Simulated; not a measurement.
# The cluster Mg₄H₈: reading failed and doubtful runs

2 inputs were typed for the cluster Mg₄H₈. Each is run as it stands; the log then has to tell whether the result can be used.

Computed with an electronic-structure code, Gaussian basis. Level: the settings change from run to run.

2 further runs of the same task are left out: 2 set aside as unsound or not needed. Runs told in other sessions of the task aren't counted.

## Step 1: The molecule

An earlier r2SCAN-D4/def2-SVP relaxation fixed the geometry.

12 atoms, charge 0, spin multiplicity 1.

Atoms are counted from 1 here; the program's logs count them from 0.

Bond lengths: Mg1–Mg3 2.981 Å, Mg1–Mg4 2.981 Å, Mg1–H8 1.707 Å, Mg1–H11 1.966 Å, Mg1–H12 1.966 Å, Mg2–Mg3 2.983 Å, Mg2–Mg4 2.981 Å, Mg2–H5 1.967 Å, Mg2–H9 1.708 Å, Mg2–H10 1.967 Å, Mg3–Mg4 2.832 Å, Mg3–H6 1.845 Å, Mg3–H7 2.039 Å, Mg3–H10 1.804 Å, Mg3–H12 1.804 Å, Mg4–H5 1.804 Å, Mg4–H6 1.846 Å, Mg4–H7 2.038 Å and more. Angles: Mg3–Mg1–Mg4 56.7°, Mg3–Mg1–H8 147.9°, Mg3–Mg1–H11 87.8°, Mg3–Mg1–H12 35.9°, Mg4–Mg1–H8 148.1°, Mg4–Mg1–H11 35.9°, Mg4–Mg1–H12 87.7°, H8–Mg1–H11 123.7°, H8–Mg1–H12 123.5°, H11–Mg1–H12 108.4°, Mg3–Mg2–Mg4 56.7°, Mg3–Mg2–H5 87.7°, Mg3–Mg2–H9 148.2°, Mg3–Mg2–H10 35.8°, Mg4–Mg2–H5 35.9°, Mg4–Mg2–H9 148.1°, Mg4–Mg2–H10 87.7°, H5–Mg2–H9 123.4° and more.

## Step 2: Attempt 1

The input, in.yaml:

```yaml
crystal:
  periodic: [false, false, false]
  atoms:
    - {symbol: Mg, position_ang: [1.357955, 1.494396, 0.840471]}
    - {symbol: Mg, position_ang: [-0.681847, -1.087139, -1.803730]}
    - {symbol: Mg, position_ang: [0.486610, -1.379272, 0.932862]}
    - {symbol: Mg, position_ang: [-1.431186, 0.672117, 0.505320]}
    - {symbol: H, position_ang: [-2.135936, -0.005918, -1.010609]}
    - {symbol: H, position_ang: [-1.168250, -0.712510, 1.651654]}
    - {symbol: H, position_ang: [0.317716, 0.213947, -0.443794]}
    - {symbol: H, position_ang: [2.720220, 2.578582, 0.403230]}
    - {symbol: H, position_ang: [-0.477522, -1.203831, -3.486685]}
    - {symbol: H, position_ang: [-0.027187, -2.380701, -0.451274]}
    - {symbol: H, position_ang: [-0.488022, 2.031367, 1.165202]}
    - {symbol: H, position_ang: [1.729669, -0.273940, 1.696871]}
basis:
  gaussian: {orbitals: cc-pVDZ, final_grid: {core_spheres: 8, valence_spheres: 7, degree: 23}, point_charges: [{charge: 0.50, position_ang: [7.020, 0.538, -0.127]}]}
hamiltonian: {xc: {name: HF}}
correlation: {active_space: {window: {electrons: 6, orbitals: 2}}}
scf: {omitted_lower_state_checks: [starts]}
output: {forces: true}
```

Started as:

```sh
dft run in.yaml --threads 4 --pin off --events-out ev --progress --plain --max-ram 3916MiB
```

Output:

```text
Functional definition: HF
  name "HF"
  cite "Fock, Z. Phys. 61, 126 (1930) doi:10.1007/BF01340294"
  parent pbe
  exchange = exact_x
  correlation = 0
these checks for a lower state are left out or cut short: starts
992 factors; integrals over basis functions are off by at most 1.0e-3 eV
mean field evaluation 1: about -21850.4992 eV, gradient 1.6e1 eV
mean field evaluation 2: about -21850.7177 eV, gradient 1.6e1 eV
mean field evaluation 4: about -21852.5614 eV, gradient 4.5e-1 eV
mean field evaluation 8: about -21852.5632 eV, gradient 6.2e-5 eV
mean field -21852.56320514 eV, -803.0668855894 hartree, gradient 4.6e-6 eV, S^2 0.000000; 0 other end points of the search recorded, 0 dependent functions left out
reference -21852.56320514 eV, -803.0668855894 hartree; 28, 28 occupied and 84, 84 virtual orbitals, 992 factors
Error: 6 electrons in 2 orbitals form no window around the highest filled level of the reference
```

Run time: 0.55 s. Hardware: 4 threads of AMD EPYC 7B13, shared host.

Diagnosis: The run stopped with an error. The active space doesn't fit the electrons. Its coordinates are also moved off the relaxed structure (shortest distance 1.70 Å, against 1.71 Å), and have to be restored too. To mend it, choose a window whose electrons and orbitals fit the reference, and remove the point charge.

## Step 3: Attempt 2

The input, in.yaml:

```yaml
crystal:
  periodic: [false, false, false]
  atoms:
    - {symbol: Mg, position_ang: [1.393128, 1.478868, 0.803154]}
    - {symbol: Mg, position_ang: [-0.688483, -1.046555, -1.789823]}
    - {symbol: Mg, position_ang: [0.434886, -1.339177, 0.958134]}
    - {symbol: Mg, position_ang: [-1.468776, 0.705840, 0.492398]}
    - {symbol: H, position_ang: [-2.177008, -0.039907, -0.989981]}
    - {symbol: H, position_ang: [-1.165276, -0.714296, 1.631605]}
    - {symbol: H, position_ang: [0.285854, 0.174937, -0.398812]}
    - {symbol: H, position_ang: [2.655176, 2.558130, 0.405737]}
    - {symbol: H, position_ang: [-0.469096, -1.221552, -3.475085]}
    - {symbol: H, position_ang: [-0.030600, -2.344021, -0.466411]}
    - {symbol: H, position_ang: [-0.456748, 2.045602, 1.152151]}
    - {symbol: H, position_ang: [1.686943, -0.257888, 1.676952]}
basis:
  gaussian: {orbitals: 6-31G, final_grid: {core_spheres: 1, valence_spheres: 1, degree: 5}}
hamiltonian: {xc: {name: PBE}}
scf: {omitted_lower_state_checks: [starts]}
output: {forces: true}
```

Launched as before.

Output (excerpt; [...] marks lines left out):

```text
Functional definition: PBE
  name "PBE"
  cite "Perdew, Burke & Ernzerhof, Phys. Rev. Lett. 77, 3865 (1996) doi:10.1103/PhysRevLett.77.3865"
  parent pbe
[...]
784 factors; integrals over basis functions are off by at most 9.1e-5 eV
[...]
mean field -21884.94423119 eV, -804.2568663483 hartree, gradient 2.0e-5 eV, S^2 0.000000; 0 other end points of the search recorded, 0 dependent functions left out
[...]
reference -21884.94429903 eV, -804.2568688413 hartree; 28, 28 occupied and 40, 40 virtual orbitals, 784 factors
Total energy: -21884.94429903 eV, -804.2568688413 hartree
Atom 0 at     1.393128     1.478868     0.803154 Å, force     1.628176     1.891412     1.728976 eV/Å
Atom 1 at    -0.688483    -1.046555    -1.789823 Å, force    -1.356954    -1.750074    -2.031467 eV/Å
Atom 2 at     0.434886    -1.339177     0.958134 Å, force     0.874361    -4.132705     3.303605 eV/Å
Atom 3 at    -1.468776     0.705840     0.492398 Å, force    -4.658235     1.809902     1.961328 eV/Å
Atom 4 at    -2.177008    -0.039907    -0.989981 Å, force    -2.264086     0.826024    -1.984513 eV/Å
Atom 5 at    -1.165276    -0.714296     1.631605 Å, force    -1.264040    -0.775713     1.761418 eV/Å
Atom 6 at     0.285854     0.174937    -0.398812 Å, force     1.464271     0.889638    -2.065900 eV/Å
Atom 7 at     2.655176     2.558130     0.405737 Å, force     1.389437     1.036510    -1.094433 eV/Å
Atom 8 at    -0.469096    -1.221552    -3.475085 Å, force     0.720223     0.256329    -1.851341 eV/Å
Atom 9 at    -0.030600    -2.344021    -0.466411 Å, force     1.015266    -2.699214    -1.193377 eV/Å
Atom 10 at    -0.456748     2.045602     1.152151 Å, force    -0.422513     3.087094     0.334163 eV/Å
Atom 11 at     1.686943    -0.257888     1.676952 Å, force     2.874094    -0.439204     1.131541 eV/Å
Dipole moment:    -0.698774    -0.427350     0.983152 e Å
Checks for a lower state left out: starts
```

Run time: 0.7 s. Hardware: 4 threads of AMD EPYC 7B13, shared host.

What is wrong: It ended without an error, which proves nothing about the input. The integration grid is far too coarse. Its energy carries the error of the grid. To mend it, drop final_grid and take the default grid.

## Step 4: Summary

| attempt | level | ended | cause | time |
| --- | --- | --- | --- | --- |
| 1 | HF/cc-pVDZ | stopped by an error | the active space doesn't fit the electrons | 0.55 s |
| 2 | PBE/6-31G | converged | the integration grid is far too coarse | 0.7 s |

In words: 1 stopped by an error, 1 converged. The dangerous case is the input that converges on a wrong geometry, charge, spin, basis or grid: often only a look at the input shows it.
